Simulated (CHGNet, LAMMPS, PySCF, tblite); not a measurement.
**Rock-salt LiF, lattice parameter a**

Reference value: 3.972 Å (measured, static lattice: zero-point anharmonic expansion removed, our sources range from 3.964 to 3.974; as tabulated in Mejia-Rodriguez and Trickey (2018), arXiv:1807.09216).

```json
[
 {"level (code)": "ionic model joung2008 (rigid ions, set for SPC/E water, LAMMPS)", "value (Å)": "4.286", "error (%)": "+7.91"},
 {"level (code)": "GFN1-xTB (tblite)", "value (Å)": "4.146", "error (%)": "+4.38"},
 {"level (code)": "CHGNet-r²SCAN", "value (Å)": "3.977", "error (%)": "+0.13"},
 {"level (code)": "PBE (PySCF)", "value (Å)": "4.066 ± 0.02", "error (%)": "+2.37"},
 {"level (code)": "PBE0 (PySCF)", "value (Å)": "4.009 ± 0.02", "error (%)": "+0.93"},
 {"level (code)": "MP2 (PySCF)", "value (Å)": "4.033 ± 0.02", "error (%)": "+1.54"},
 {"level (code)": "CCSD (PySCF)", "value (Å)": "4.006 ± 0.02", "error (%)": "+0.86"}
]
```

Closest of the ranked levels: CHGNet-r²SCAN (+0.13 %). Among them ionic model joung2008 (+7.91 %) misses by most. Within 2 %: CHGNet-r²SCAN, PBE0, MP2, CCSD.

A ± on a computed value is a rough bar: the spread of its extrapolation, a floor set from checks against published values, or a statistical error. MP2 and CCSD: the Li 1s shell, the outermost one of Li⁺, is left out of the correlation; the bar doesn't cover this, and it can make up a good part of their errors here. PBE0: pseudopotentials made for PBE, without the all-electron correction that the PBE, MP2 and CCSD values have. GFN1-xTB: the method was fitted mainly to molecules. GFN1-xTB: the gap of the solid is closed in this run. GFN1-xTB: the run uses a supercell at the zone centre in place of a k mesh.

Empirical potentials (ionic model joung2008) are fitted to chosen data: where that held the value shown, agreement is built in, and what lay outside the fit can be far off. Machine-learned potentials (CHGNet-r²SCAN) are trained on DFT data: a solid inside that data is no test of them.

Differences are worked out from the printed values.
